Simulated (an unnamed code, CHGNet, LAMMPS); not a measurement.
# A-type hexagonal La₂O₃: properties by level of theory

Reference values: lattice constant a 3.934 Å (measured, 300 K, not corrected to a static lattice, our sources range from 3.934 to 3.940; as tabulated in Santana et al. (2016), arXiv:1608.06321); lattice parameter c 6.13 Å (measured, temperature not stated, no zero-point or thermal correction; as tabulated in Rustad et al. (2011), arXiv:1107.4261).

```json
[
 {"level (code)": "ionic model cherry1995 (shell model, LAMMPS)", "lattice parameter a (Å)": "3.865", "lattice parameter c (Å)": "6.187"},
 {"level (code)": "CHGNet 0.3.0", "lattice parameter a (Å)": "3.922", "lattice parameter c (Å)": "?"},
 {"level (code)": "CHGNet-r²SCAN", "lattice parameter a (Å)": "3.930", "lattice parameter c (Å)": "6.112"},
 {"level (code)": "PBEsol+SOC (unnamed code)", "lattice parameter a (Å)": "?", "lattice parameter c (Å)": "6.040"},
 {"level (code)": "HSE06 (unnamed code)", "lattice parameter a (Å)": "3.919", "lattice parameter c (Å)": "?"}
]
```

### Question
What belongs in the gaps?

### Answer

- CHGNet 0.3.0, lattice parameter c (Å): 6.266
- PBEsol+SOC (unnamed code), lattice parameter a (Å): 3.906
- HSE06 (unnamed code), lattice parameter c (Å): 6.138

Differences from the reference values (errors of the level alone only where the reference is corrected to a static lattice):

```
level                   lattice constant a (%)  lattice parameter c (%)
----------------------  ----------------------  -----------------------
ionic model cherry1995                   -1.75                    +0.93
CHGNet 0.3.0                             -0.31                    +2.22
CHGNet-r²SCAN                            -0.10                    -0.29
PBEsol+SOC                               -0.71                    -1.47
HSE06                                    -0.38                    +0.13
```

Nearest: lattice constant a, not ranked (reference at room or unstated temperature); lattice parameter c, not ranked (reference at room or unstated temperature). Empirical potentials aren't ranked on values they can be fitted to.

Empirical potentials (ionic model cherry1995) are fitted to chosen data: where that held the value shown, agreement is built in, and what lay outside the fit can be far off. Machine-learned potentials (CHGNet 0.3.0, CHGNet-r²SCAN) are trained on DFT data: a solid inside that data is no test of them.

The unnamed code's density-functional and Hartree–Fock values are scalar-relativistic unless marked +SOC, with PAW data made under PBE.

Differences are worked out from the printed values.

Static lattice: no zero-point or thermal effects.
